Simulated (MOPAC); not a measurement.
Job for MOPAC: PM3 on CH2O (SMILES C=O), a point of a bond scan (R = 2.547 Å).

```
PM3 1SCF PRECISE CHARGE=0 THREADS=1
CH2O

C     -0.51670579 1     0.09829943 1     0.00047919 1
O      0.66103162 1    -0.12575634 1    -0.00061304 1
H     -2.24802775 1    -1.77019812 1     0.00104803 1
H     -0.91856377 1     1.13034498 1     0.00130264 1
```

The log:

```
*******************************************************************************
 **                                                                           **
 **                              MOPAC v23.2.5                                **
 **                                                                           **
 *******************************************************************************
 ** MOPAC's Digital Object Identifier: https://doi.org/10.5281/zenodo.6511958 **
 **                                                                           **
 ** Please cite the open-source release paper for use of this MOPAC version:  **
 ** J. E. Moussa and J. J. P. Stewart (2026)                                  **
 ** MOPAC: An open-source semiempirical molecular orbital program             **
 ** J. Open Source Softw., 11(119), 8025, https://doi.org/10.21105/joss.08025 **
 *******************************************************************************

                              PM3 CALCULATION RESULTS

 *******************************************************************************
 *  PM3        - The PM3 Hamiltonian to be used
 *
 *
 *
 *                 CHARGE ON SYSTEM = 0
 *
 *
 *
 *  PRECISE    - TIGHTER CRITERIA TO BE USED
 *  1SCF       - DO 1 SCF AND THEN STOP
 *  THREADS=1  - MULTI-THREADING NOT USED
 *  T=         - A TIME OF 172800.0 SECONDS REQUESTED
 *  DUMP=N     - RESTART FILE WRITTEN EVERY 7200.0 SECONDS REQUESTED
 *******************************************************************************
PM3 1SCF PRECISE CHARGE=0 THREADS=1
 CH2O

   ATOM   CHEMICAL          X               Y               Z
  NUMBER   SYMBOL      (ANGSTROMS)     (ANGSTROMS)     (ANGSTROMS)

     1       C         -0.51670579  *   0.09829943  *   0.00047919  *
     2       O          0.66103162  *  -0.12575634  *  -0.00061304  *
     3       H         -2.24802775  *  -1.77019812  *   0.00104803  *
     4       H         -0.91856377  *   1.13034498  *   0.00130264  *



          CARTESIAN COORDINATES

    NO.       ATOM           X           Y           Z

     1         C         -0.5167      0.0983      0.0005
     2         O          0.6610     -0.1258     -0.0006
     3         H         -2.2480     -1.7702      0.0010
     4         H         -0.9186      1.1303      0.0013

  H: (PM3): J. J. P. STEWART, J. COMP. CHEM. 10, 209 (1989).
  C: (PM3): J. J. P. STEWART, J. COMP. CHEM. 10, 209 (1989).
  O: (PM3): J. J. P. STEWART, J. COMP. CHEM. 10, 209 (1989).

           Empirical Formula: C H2 O  =     4 atoms



      MOLECULAR POINT GROUP   :   Cs


      RHF CALCULATION, NO. OF DOUBLY OCCUPIED LEVELS = 6


 -------------------------------------------------------------------------------
 PM3 1SCF PRECISE CHARGE=0 THREADS=1
 CH2O



     1SCF WAS SPECIFIED, SO BFGS WAS NOT USED
     SCF FIELD WAS ACHIEVED


                              PM3 CALCULATION
                                                       MOPAC v23.2.5 Linux




          FINAL HEAT OF FORMATION =         99.70009 KCAL/MOL =     417.14516 KJ/MOL


          COSMO AREA              =         71.51 SQUARE ANGSTROMS
          COSMO VOLUME            =         49.91 CUBIC ANGSTROMS

          IONIZATION POTENTIAL    =          8.200462 EV
          HOMO LUMO ENERGIES (EV) =         -8.200 -1.868
          NO. OF FILLED LEVELS    =          6
          MOLECULAR WEIGHT        =         30.0262         POINT GROUP:  Cs

          MOLECULAR DIMENSIONS (Angstroms)

            Atom       Atom       Distance
            H     3    O     2     3.34168
            H     4    O     2     1.87080
            C     1    O     2     0.00000


          SCF CALCULATIONS        =          1





   ATOM   CHEMICAL          X               Y               Z
  NUMBER   SYMBOL      (ANGSTROMS)     (ANGSTROMS)     (ANGSTROMS)

     1       C         -0.51670579  *   0.09829943  *   0.00047919  *
     2       O          0.66103162  *  -0.12575634  *  -0.00061304  *
     3       H         -2.24802775  *  -1.77019812  *   0.00104803  *
     4       H         -0.91856377  *   1.13034498  *   0.00130264  *

                             CARTESIAN COORDINATES

   1    C       -0.516705790     0.098299430     0.000479190
   2    O        0.661031620    -0.125756340    -0.000613040
   3    H       -2.248027750    -1.770198120     0.001048030
   4    H       -0.918563770     1.130344980     0.001302640


           Empirical Formula: C H2 O  =     4 atoms



      MOLECULAR POINT GROUP   :   Cs


                  EIGENVALUES
 -38.35505 -22.75051 -17.14008 -15.04949 -14.90085  -8.20046  -1.86845   0.39814
   2.91595   6.05878


              NET ATOMIC CHARGES AND DIPOLE CONTRIBUTIONS

  ATOM NO.   TYPE          CHARGE      No. of ELECS.   s-Pop       p-Pop
    1          C           0.250101        3.7499     1.38245     2.36745
    2          O          -0.228922        6.2289     1.85437     4.37455
    3          H          -0.088475        1.0885     1.08847
    4          H           0.067296        0.9327     0.93270
 DIPOLE           X         Y         Z       TOTAL
 POINT-CHG.    -0.689     1.374     0.001     1.537
 HYBRID         0.094     0.425     0.000     0.435
 SUM           -0.595     1.799     0.001     1.895


          ATOMIC ORBITAL ELECTRON POPULATIONS

     Atom    s        px        py        pz
    1  C   1.38245   0.88010   0.86252   0.62483
    2  O   1.85437   1.27342   1.72596   1.37517
    3  H   1.08847
    4  H   0.93270

 **********************
 *                    *
 * JOB ENDED NORMALLY *
 *                    *
 **********************




 == MOPAC DONE ==
```

The run finished.

Cost: roughly 0.020 core-seconds.
